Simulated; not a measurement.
V (bcc (W type)): measured values beside static-lattice DFT from the program (plane waves, PAW), each functional on its own relaxed cell.

Basis and source of the measured values:
- a, V: static lattice; 0 K; static lattice: zero-point anharmonic expansion removed; as given in Daniel Mejia-Rodriguez, S. B. Trickey, Physical review. B. (2018), arXiv:1807.09216
- B₀: static lattice; 0 K; corrected for temperature and zero-point phonon effects; as given in H. Levämäki, M. P. J. Punkkinen, K. Kokko et al., Physical Review B (2014), arXiv:1402.3671
- C11, C12, C44: 0 K or low temperature; 0 K; extrapolated to 0 K; zero-point effects included; as given in Rui Wang, Xiaoxiao Ma, Linfeng Zhang et al., Physical Review Materials (2022), arXiv:2209.12322

```json
[
 {"quantity": "a (Å)", "measured": "3.021", "LDA": "2.926", "PBE": "___", "PBEsol": "2.958", "r²SCAN": "2.984"},
 {"quantity": "V (Å³/atom)", "measured": "13.79", "LDA": "12.52", "PBE": "___", "PBEsol": "12.94", "r²SCAN": "13.28"},
 {"quantity": "B₀ (GPa)", "measured": "161", "LDA": "210", "PBE": "___", "PBEsol": "197", "r²SCAN": "192"},
 {"quantity": "C11 (GPa)", "measured": "232", "LDA": "314", "PBE": "–", "PBEsol": "293", "r²SCAN": "278"},
 {"quantity": "C12 (GPa)", "measured": "119", "LDA": "158", "PBE": "–", "PBEsol": "150", "r²SCAN": "151"},
 {"quantity": "C44 (GPa)", "measured": "46.0", "LDA": "11.4", "PBE": "–", "PBEsol": "21.6", "r²SCAN": "15.1"}
]
```

### Question
Fill in the missing entries.

### Answer

- a (Å), PBE: 2.997
- V (Å³/atom), PBE: 13.45
- B₀ (GPa), PBE: 182

Errors where the measurement is reduced to the static lattice: a: LDA -3.1 %, PBE -0.8 %, PBEsol -2.1 %, r²SCAN -1.2 %; V: LDA -9.1 %, PBE -2.4 %, PBEsol -6.1 %, r²SCAN -3.6 %; B₀: LDA 30.3 %, PBE 13.0 %, PBEsol 22.2 %, r²SCAN 19.3 %.

The measured C11, C12 and C44 are extrapolated to 0 K but still hold zero-point effects, which the calculations leave out.

Began spin-polarised and lost the moments: V, bcc (W type) with PBE. All cells were relaxed under the symmetry of their starts (and spin orders); stability against distortions was not tested throughout. Rows with no word on spin ran without spin polarisation.

Potentials: the earlier of the program's two PAW sets. The files were generated under PBE; for other functionals the program regenerates the frozen cores, and for LDA and PBEsol the local potential too.

The program is a plane-wave DFT code.
